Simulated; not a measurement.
**Al₂ (quintet): one geometry, many settings**

What do other methods and options give for Al₂ (quintet) at this geometry, and how long do they take?

The runs use an electronic-structure code, Gaussian basis; the settings change from run to run.

15 further runs of the same task are left out: 4 that didn't finish, 11 set aside as unsound or not needed.

### 1 The geometry

The geometry is a PBE0/def2-TZVP stationary point (not a proven minimum) of the parent state, kept for this charge and spin.

2 atoms, charge 0, spin multiplicity 5.

Atoms are counted from 1 here; the program's logs count them from 0.

Bond lengths: Al1–Al2 2.479 Å.

Geometry (Å):

```
atom    x (Å)    y (Å)    z (Å)
 Al1  0.00000  0.00000  0.00000
 Al2  0.00000  0.00000  2.47884
```

### 2 BCCD on UHF/6-31++G**

in.yaml reads:

```yaml
crystal:
  periodic: [false, false, false]
  atoms:
    - {symbol: Al, position_ang: [0.000000, 0.000000, 0.000000]}
    - {symbol: Al, position_ang: [0.000000, 0.000000, 2.478843]}
basis:
  gaussian: {orbitals: "6-31++G**"}
magnetization: {spin_polarized: true, initial_magnetization: 4}
correlation: {method: bccd, electrons: outside_noble_gas, diis_vectors: 4}
```

The run is started by

```sh
> dft run in.yaml --threads 1 --pin off --events-out ev --progress --plain --max-ram 2393MiB
```

Output:

```text
Functional definition: HF
  name "HF"
  cite "Fock, Z. Phys. 61, 126 (1930) doi:10.1007/BF01340294"
  parent pbe
  exchange = exact_x
  correlation = 0
362 factors; integrals over basis functions are off by at most 1.3e-3 eV
mean field evaluation 1: about -13161.5713 eV, gradient 5.0e0 eV
mean field evaluation 2: about -13161.7618 eV, gradient 4.9e0 eV
mean field evaluation 4: about -13162.2752 eV, gradient 6.0e-1 eV
mean field evaluation 8: about -13162.2908 eV, gradient 2.8e-1 eV
mean field evaluation 16: about -13162.2944 eV, gradient 6.4e-6 eV
mean field evaluation 32: about -13162.1836 eV, gradient 9.2e-1 eV
mean field evaluation 64: about -13162.1194 eV, gradient 1.1e0 eV
mean field evaluation 96: about -13160.5027 eV, gradient 4.9e-2 eV
mean field evaluation 128: about -13158.7360 eV, gradient 7.7e-4 eV
mean field evaluation 160: about -13160.1822 eV, gradient 2.6e0 eV
mean field evaluation 192: about -13159.8995 eV, gradient 1.6e-2 eV
mean field evaluation 224: about -13160.9652 eV, gradient 2.2e-4 eV
mean field -13162.29435138 eV, -483.7053956896 hartree, gradient 6.4e-6 eV, S^2 6.001548; 9 other end points of the search recorded, 0 dependent functions left out
determinant -13162.29435138 eV, -483.7053956896 hartree, with singles and doubles -13164.51652728 eV, -483.7870591478 hartree
determinant -13160.96516204 eV, -483.6565488824 hartree, with singles and doubles -13162.63049964 eV, -483.7177489105 hartree
determinant -13160.50277782 eV, -483.6395565758 hartree, with singles and doubles -13162.33644683 eV, -483.7069426691 hartree
determinant -13159.89953503 eV, -483.6173878120 hartree, with singles and doubles -13162.36971512 eV, -483.7081652561 hartree
10 core orbitals not correlated: weight in the atoms' cores, before any rotation towards them, 1.000 or more for the frozen orbitals, at most 0.000 for the correlated occupied ones
reference -13162.29435138 eV, -483.7053956896 hartree; 5, 1 occupied and 31, 35 virtual orbitals, 362 factors
second order -1.75061693 eV of doubles, -0.00000000 eV of singles
cycle   1  -2.22899333 eV  change   -1.1e-1 eV  update   2.4e-2
cycle   2  -2.23917789 eV  change   -1.0e-2 eV  update   9.3e-3
cycle   3  -2.24268384 eV  change   -3.5e-3 eV  update   4.1e-3
cycle   4  -2.24428548 eV  change   -1.6e-3 eV  update   1.9e-3
cycle   5  -2.24410340 eV  change    1.8e-4 eV  update   5.2e-4
cycle   6  -2.24405943 eV  change    4.4e-5 eV  update   1.4e-4
cycle   7  -2.24406884 eV  change   -9.4e-6 eV  update   5.2e-5
cycle   8  -2.24407449 eV  change   -5.6e-6 eV  update   1.7e-5
cycle   9  -2.24407601 eV  change   -1.5e-6 eV  update   5.8e-6
Total energy: -13164.53842739 eV, -483.7878639618 hartree
```

It took 1.2 s on 1 thread of AMD EPYC 9R14, shared host.

From the report: ⟨S²⟩ of the determinant 6.002 (pure quintet: 6.00); correlation -2.2441 eV; largest double amplitude 0.09.

### 3 BCCD(T) on ROHF/6-31++G**

in.yaml reads:

```yaml
crystal:
  periodic: [false, false, false]
  atoms:
    - {symbol: Al, position_ang: [0.000000, 0.000000, 0.000000]}
    - {symbol: Al, position_ang: [0.000000, 0.000000, 2.478843]}
basis:
  gaussian: {orbitals: "6-31++G**"}
magnetization: {spin_polarized: false, initial_magnetization: 4}
correlation: {method: bccd_t, electrons: outside_noble_gas}
output: {forces: true}
```

The command is unchanged.

Output:

```text
Functional definition: HF
  name "HF"
  cite "Fock, Z. Phys. 61, 126 (1930) doi:10.1007/BF01340294"
  parent pbe
  exchange = exact_x
  correlation = 0
362 factors; integrals over basis functions are off by at most 1.3e-3 eV
mean field evaluation 1: about -13161.3216 eV, gradient 5.5e0 eV
mean field evaluation 2: about -13161.4529 eV, gradient 5.7e0 eV
mean field evaluation 4: about -13162.2587 eV, gradient 7.8e-1 eV
mean field evaluation 8: about -13162.2812 eV, gradient 2.3e-1 eV
mean field evaluation 16: about -13162.2830 eV, gradient 1.9e-6 eV
mean field evaluation 32: about -13161.7527 eV, gradient 2.8e0 eV
mean field evaluation 64: about -13162.2811 eV, gradient 1.2e-1 eV
mean field evaluation 96: about -13160.9164 eV, gradient 4.7e-4 eV
mean field evaluation 128: about -13160.0264 eV, gradient 2.9e-2 eV
mean field evaluation 160: about -13160.9164 eV, gradient 2.4e-3 eV
mean field evaluation 192: about -13160.0172 eV, gradient 7.5e-1 eV
mean field evaluation 224: about -13159.8852 eV, gradient 1.6e-2 eV
mean field -13162.28301171 eV, -483.7049789644 hartree, gradient 1.9e-6 eV, S^2 6.000000; 9 other end points of the search recorded, 0 dependent functions left out
mean field evaluation 256: about -13162.2943 eV, gradient 2.2e-2 eV
mean field evaluation 288: about -13162.2689 eV, gradient 3.2e-1 eV
determinant -13162.28301171 eV, -483.7049789644 hartree, with singles and doubles -13164.51568577 eV, -483.7870282230 hartree
determinant -13160.91642954 eV, -483.6547579960 hartree, with singles and doubles -13162.62872993 eV, -483.7176838748 hartree
determinant -13160.02643863 eV, -483.6220514334 hartree, with singles and doubles -13162.36373862 eV, -483.7079456238 hartree
determinant -13159.88516025 eV, -483.6168595485 hartree, with singles and doubles -13162.37375499 eV, -483.7083137186 hartree
10 core orbitals not correlated: weight in the atoms' cores, before any rotation towards them, 1.000 or more for the frozen orbitals, at most 0.000 for the correlated occupied ones
reference -13162.28301171 eV, -483.7049789644 hartree; 5, 1 occupied and 31, 35 virtual orbitals, 362 factors
second order -1.76330896 eV of doubles, -0.00680864 eV of singles
cycle   1  -2.23933737 eV  change   -1.1e-1 eV  update   2.4e-2
cycle   2  -2.24976563 eV  change   -1.0e-2 eV  update   9.0e-3
cycle   3  -2.25305299 eV  change   -3.3e-3 eV  update   3.9e-3
cycle   4  -2.25464390 eV  change   -1.6e-3 eV  update   1.8e-3
cycle   5  -2.25447452 eV  change    1.7e-4 eV  update   5.0e-4
cycle   6  -2.25443369 eV  change    4.1e-5 eV  update   1.4e-4
cycle   7  -2.25444169 eV  change   -8.0e-6 eV  update   4.7e-5
cycle   8  -2.25444471 eV  change   -3.0e-6 eV  update   1.3e-5
cycle   9  -2.25444728 eV  change   -2.6e-6 eV  update   4.7e-6
cycle  10  -2.25444810 eV  change   -8.2e-7 eV  update   1.5e-6
cycle  11  -2.25444806 eV  change    3.8e-8 eV  update   4.7e-7
cycle  12  -2.25444807 eV  change   -8.6e-9 eV  update   1.6e-7
cycle  13  -2.25444805 eV  change    1.4e-8 eV  update   5.6e-8
perturbative correction -0.15307356 eV, -0.0056253497 hartree
the calculation of the forces begins
Total energy: -13164.69053333 eV, -483.7934537520 hartree
Atom 0 at     0.000000     0.000000     0.000000 Å, force    -0.000000    -0.000000     0.789156 eV/Å
Atom 1 at     0.000000     0.000000     2.478843 Å, force    -0.000000    -0.000000    -0.789156 eV/Å
Dipole moment:     0.000000     0.000000    -0.000000 e Å
```

Wall time 2.2 s (1 thread of AMD EPYC 9R14, shared host).

From the report: correlation -2.4075 eV; largest double amplitude 0.09.

### 4 CCSD on UHF/def2-SVP

in.yaml reads:

```yaml
crystal:
  periodic: [false, false, false]
  atoms:
    - {symbol: Al, position_ang: [0.000000, 0.000000, 0.000000]}
    - {symbol: Al, position_ang: [0.000000, 0.000000, 2.478843]}
basis:
  gaussian: {orbitals: def2-SVP}
magnetization: {spin_polarized: true, initial_magnetization: 4}
correlation: {method: ccsd, electrons: valence}
accuracy: high
scf: {omitted_lower_state_checks: [cluster_reference]}
```

Same command.

Output:

```text
Functional definition: HF
  name "HF"
  cite "Fock, Z. Phys. 61, 126 (1930) doi:10.1007/BF01340294"
  parent pbe
  exchange = exact_x
  correlation = 0
these checks for a lower state are left out or cut short: cluster_reference
579 factors; integrals over basis functions are off by at most 3.6e-9 eV
mean field evaluation 1: about -13158.2073 eV, gradient 4.3e0 eV
mean field evaluation 2: about -13158.2114 eV, gradient 4.3e0 eV
mean field evaluation 4: about -13158.6547 eV, gradient 6.4e-1 eV
mean field evaluation 8: about -13158.6731 eV, gradient 3.0e-3 eV
mean field evaluation 16: about -13158.6686 eV, gradient 1.1e-1 eV
mean field evaluation 32: about -13158.6728 eV, gradient 4.9e-2 eV
mean field -13158.67305446 eV, -483.5723154826 hartree, gradient 2.7e-8 eV, S^2 6.001476; 4 other end points of the search recorded, 0 dependent functions left out
10 core orbitals not correlated: weight in the atoms' cores, before any rotation towards them, 1.000 or more for the frozen orbitals, at most 0.000 for the correlated occupied ones
reference -13158.67305446 eV, -483.5723154826 hartree; 5, 1 occupied and 21, 25 virtual orbitals, 579 factors
second order -1.73448000 eV of doubles, -0.00000000 eV of singles
cycle   1  -2.04772632 eV  change   -3.1e-1 eV  update   7.1e-2
cycle   2  -2.20846113 eV  change   -1.6e-1 eV  update   3.3e-2
cycle   3  -2.22635942 eV  change   -1.8e-2 eV  update   1.2e-2
cycle   4  -2.23075636 eV  change   -4.4e-3 eV  update   4.1e-3
cycle   5  -2.23130362 eV  change   -5.5e-4 eV  update   1.4e-3
cycle   6  -2.23124568 eV  change    5.8e-5 eV  update   3.5e-4
cycle   7  -2.23143275 eV  change   -1.9e-4 eV  update   8.6e-5
cycle   8  -2.23138688 eV  change    4.6e-5 eV  update   2.5e-5
cycle   9  -2.23139625 eV  change   -9.4e-6 eV  update   8.3e-6
cycle  10  -2.23139676 eV  change   -5.2e-7 eV  update   2.8e-6
cycle  11  -2.23139722 eV  change   -4.5e-7 eV  update   9.4e-7
cycle  12  -2.23139666 eV  change    5.5e-7 eV  update   2.5e-7
cycle  13  -2.23139678 eV  change   -1.2e-7 eV  update   8.3e-8
cycle  14  -2.23139677 eV  change    4.7e-9 eV  update   3.3e-8
cycle  15  -2.23139678 eV  change   -6.8e-9 eV  update   2.1e-8
cycle  16  -2.23139666 eV  change    1.2e-7 eV  update   1.0e-7
cycle  17  -2.23139668 eV  change   -1.4e-8 eV  update   3.4e-8
cycle  18  -2.23139667 eV  change    4.2e-9 eV  update   1.0e-8
cycle  19  -2.23139667 eV  change    1.4e-9 eV  update   2.6e-9
cycle  20  -2.23139667 eV  change   1.9e-10 eV  update  8.8e-10
cycle  21  -2.23139667 eV  change  -8.6e-11 eV  update  3.5e-10
Total energy: -13160.90445114 eV, -483.6543177978 hartree
Checks for a lower state left out: cluster_reference
```

It took 0.45 s on 1 thread of AMD EPYC 9R14, shared host.

From the report: ⟨S²⟩ of the determinant 6.001 (pure quintet: 6.00); correlation -2.2314 eV; T1 0.032; largest double amplitude 0.10.

### 5 CCSD on UHF/6-31G

in.yaml reads:

```yaml
crystal:
  periodic: [false, false, false]
  atoms:
    - {symbol: Al, position_ang: [0.000000, 0.000000, 0.000000]}
    - {symbol: Al, position_ang: [0.000000, 0.000000, 2.478843]}
basis:
  gaussian: {orbitals: 6-31G}
magnetization: {spin_polarized: true, initial_magnetization: 4}
correlation: {method: ccsd, electrons: all}
scf: {lower_state_search: full}
```

The command is unchanged.

Output:

```text
Functional definition: HF
  name "HF"
  cite "Fock, Z. Phys. 61, 126 (1930) doi:10.1007/BF01340294"
  parent pbe
  exchange = exact_x
  correlation = 0
276 factors; integrals over basis functions are off by at most 1.1e-4 eV
mean field evaluation 1: about -13161.5176 eV, gradient 4.2e0 eV
mean field evaluation 2: about -13161.5444 eV, gradient 4.2e0 eV
mean field evaluation 4: about -13162.0412 eV, gradient 3.9e-1 eV
mean field evaluation 8: about -13162.0468 eV, gradient 1.1e-3 eV
mean field evaluation 16: about -13161.5404 eV, gradient 2.3e0 eV
mean field evaluation 32: about -13162.0097 eV, gradient 4.1e-1 eV
mean field evaluation 64: about -13162.0468 eV, gradient 1.8e-5 eV
mean field evaluation 96: about -13160.0757 eV, gradient 1.2e-2 eV
mean field evaluation 128: about -13160.6090 eV, gradient 7.6e-5 eV
mean field evaluation 160: about -13159.5339 eV, gradient 4.6e-2 eV
mean field -13162.04682650 eV, -483.6962993182 hartree, gradient 9.2e-6 eV, S^2 6.001485; 10 other end points of the search recorded, 0 dependent functions left out
determinant -13162.04682650 eV, -483.6962993182 hartree, with singles and doubles -13163.71764451 eV, -483.7577007474 hartree
determinant -13160.60900364 eV, -483.6434603025 hartree, with singles and doubles -13161.63420030 eV, -483.6811355849 hartree
determinant -13160.07569164 eV, -483.6238614481 hartree, with singles and doubles -13161.40058265 eV, -483.6725502948 hartree
determinant -13159.53395345 eV, -483.6039529369 hartree, with singles and doubles -13161.49862206 eV, -483.6761531765 hartree
reference -13162.04682650 eV, -483.6962993182 hartree; 15, 11 occupied and 11, 15 virtual orbitals, 276 factors
second order -1.23148894 eV of doubles, -0.00000000 eV of singles
cycle   1  -1.67100554 eV  change   -1.9e-4 eV  update   3.4e-4
cycle   2  -1.67105519 eV  change   -5.0e-5 eV  update   2.0e-4
cycle   3  -1.67106814 eV  change   -1.3e-5 eV  update   5.0e-5
cycle   4  -1.67106799 eV  change    1.5e-7 eV  update   2.0e-5
Total energy: -13163.71789449 eV, -483.7577099342 hartree
```

Run time: 0.84 s. Hardware: 1 thread of AMD EPYC 9R14, shared host.

From the report: ⟨S²⟩ of the determinant 6.001 (pure quintet: 6.00); correlation -1.6711 eV; T1 0.013; largest double amplitude 0.11.

(Part 1 of 2 ends here.)
